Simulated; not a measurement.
hcp Co was calculated with LDA (plane waves, PAW).

Numerical settings: plane-wave cutoff 520 eV, 30×30×16 k mesh (along the axes of the cell as run), Fermi–Dirac smearing of width 0.038 eV, spin-polarised with parallel moments, scalar-relativistic PAW data made under PBE.

Computed at the level's own relaxed cell.

```yaml
crystal:
  lattice:
    - [2.42882, 0.00000, 0.00000]
    - [-1.21441, 2.10342, 0.00000]
    - [0.00000, 0.00000, 3.91854]
  atoms:
    - { symbol: Co, position: [0.66667, 0.33333, 0.75000] }
    - { symbol: Co, position: [0.33333, 0.66667, 0.25000] }
```

Q: Give the elastic tensor (Voigt notation, GPa, ions relaxed, in the Cartesian axes of the cell as printed).

A: 
```
  462.0   206.2   149.5     0.0     0.0     0.0
  206.2   462.0   149.5     0.0     0.0     0.0
  149.5   149.5   512.7     0.0     0.0     0.0
    0.0     0.0     0.0   121.2     0.0     0.0
    0.0     0.0     0.0     0.0   121.2     0.0
    0.0     0.0     0.0     0.0     0.0   127.9
```

Measured, for comparison: elastic constant C11 306 GPa, elastic constant C12 165 GPa, elastic constant C44 75 GPa, elastic constant C33 357 GPa (temperature not stated, not corrected to a static lattice; as tabulated in Steinle-Neumann et al. (1999), arXiv:cond-mat/9904431). Computed less measured: elastic constant C11 +51 %, elastic constant C12 +25 %, elastic constant C33 +44 %.

Static lattice: no zero-point or thermal effects.

The program is a code for electronic structure.
